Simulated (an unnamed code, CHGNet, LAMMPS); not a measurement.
# How well does each level of theory give the equilibrium lattice constant a of rock-salt BaO?

Reference value: 5.54 Å (measured, 300 K, no zero-point or thermal correction; as tabulated in Santana et al. (2016), arXiv:1608.06321).

Put these levels in order of the equilibrium lattice constant a that they give for rock-salt BaO, smallest first: CHGNet 0.3.0, PBE (unnamed code), PBE-D4 (unnamed code), PBEsol-D3(BJ) (unnamed code), ionic model bush1994 (shell model, LAMMPS).

PBEsol-D3(BJ) (5.441 Å), ionic model bush1994 (5.495 Å), PBE-D4 (5.534 Å), PBE (5.574 Å), CHGNet 0.3.0 (5.622 Å)

Differences against the reference: ionic model bush1994 -0.81 %, CHGNet 0.3.0 +1.48 %, PBE +0.61 %, PBE-D4 -0.11 %, PBEsol-D3(BJ) -1.79 %.

The measured value isn't corrected to a static lattice, so vibrations enter the comparison. A static lattice is as a rule a little smaller than the measured one.  unnamed's density-functional and Hartree–Fock values are scalar-relativistic unless marked +SOC, with PAW data made under PBE.

Empirical potentials (ionic model bush1994) are fitted to chosen data: where that held the value shown, agreement is built in, and what lay outside the fit can be far off. Machine-learned potentials (CHGNet 0.3.0) are trained on DFT data: a solid inside that data is no test of them.

Differences are worked out from the printed values.
